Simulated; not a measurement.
According to DFT-PBEsol with PAW potentials, Mg in the hcp (Mg type) structure (P6_3/mmc) relaxes to a = 3.189 Å, c = 5.108 Å. Mg has 12 nearest neighbours from 3.15 Å (anticuboctahedral).

Electronic character: metallic (no gap).

The bulk modulus is 37.2 GPa. The relaxed-ion elastic constants in GPa are C11 = 60.9, C12 = 28.7, C13 = 21.6, C33 = 72.3, C44 = 19.0. The elastic constants imply a Debye temperature near 380 K. The highest mode at Γ lies at 257 cm⁻¹.

Measured, for comparison: V (Å³/atom) 22.65 [static lattice; 0 K; as given in K. Lejaeghere, V. Van Speybroeck, G. Van Oost et al., Critical reviews in solid state and materials sciences (2013), arXiv:1204.2733] against 22.49; B₀ (GPa) 38.6 [static lattice; 0 K; as given in K. Lejaeghere, V. Van Speybroeck, G. Van Oost et al., Critical reviews in solid state and materials sciences (2013), arXiv:1204.2733] against 37.2; C11 (GPa) 63.5 [0 K or low temperature; 0 K; as given in arXiv:2305.03577] against 60.9. The calculation is for a static lattice.

The cell was relaxed with PBEsol under the symmetry of its start. As this level gives no gap, shear constants depend on the k-mesh and smearing (Fermi–Dirac, 0.1 eV here). As this level gives no gap, phonon frequencies hold no LO–TO term and depend on the k-mesh and smearing (Fermi–Dirac, 0.1 eV here). Axis ratios of metals converge slowly with the k-mesh, so a and c are less sure than the volume. On the denser mesh and wider smearing of the elastic run this cell carries a stress of 0.5 GPa.

Potentials: the earlier of the program's two PAW sets. The files were generated under PBE; for other functionals the program regenerates the frozen cores, and for LDA and PBEsol the local potential too.
